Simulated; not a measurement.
In the unnamed program at the r²SCAN level (PAW), BeTe in the zinc blende structure (F-43m) relaxes to a = 5.657 Å. Be has 4 nearest neighbours from 2.45 Å (tetrahedral); Te has 4 nearest neighbours from 2.45 Å (tetrahedral). Its formation energy from the elements is -0.47 eV/atom, with no fitted shifts.

It is gapped at this level: 2.38 eV (indirect). The valence maximum lies at Γ and the conduction minimum at X (3 equivalent valleys). The screened hybrid HSE06 puts the gap at 2.69 eV. Gap from r²SCAN with spin–orbit coupling: 2.09 eV. Electrons at the band edge weigh 0.25, 0.25, 2.1 mₑ (principal values).

An equation-of-state fit gives a bulk modulus of 593 kbar. The relaxed-ion elastic constants in GPa are C11 = 101, C12 = 38.3, C44 = 52.3. The elastic constants imply a Debye temperature near 340 K. Perturbation theory gives ε∞ = 6.88. Letting the ions move raises it to ε0 = 8.18. Born charges are Be +1.44, Te -1.44 e. Without the LO–TO term the highest mode at Γ lies at 56.5 meV. Bader charges are Be +1.55, Te -1.55 e.

Measured, for comparison: gap (eV) 2.80 [temperature not stated; as given in arXiv:1807.05623] against 2.38 (2.09 with spin–orbit coupling); HSE06 2.69; a (Å) 5.626 [temperature not stated; as given in Fabio Bernardini, Maria Peressi, Vincenzo Fiorentini, Physical review. B, Condensed matter (2000), arXiv:cond-mat/0007180] against 5.657; B₀ (GPa) 67.0 [room temperature; as given in arXiv:2303.01780] against 59.3. The calculation is for a static lattice.

Symmetry was held in the r²SCAN relaxation; of distortions, only those at the zone centre were tested. The volume moved by 29 % from the start of the relaxation. The references are the lowest solids computed at this level, not always the standard phases. Scalar-relativistic: spin–orbit coupling is off unless named, which matters more the heavier the elements.

Potentials: the later of the program's two PAW sets.
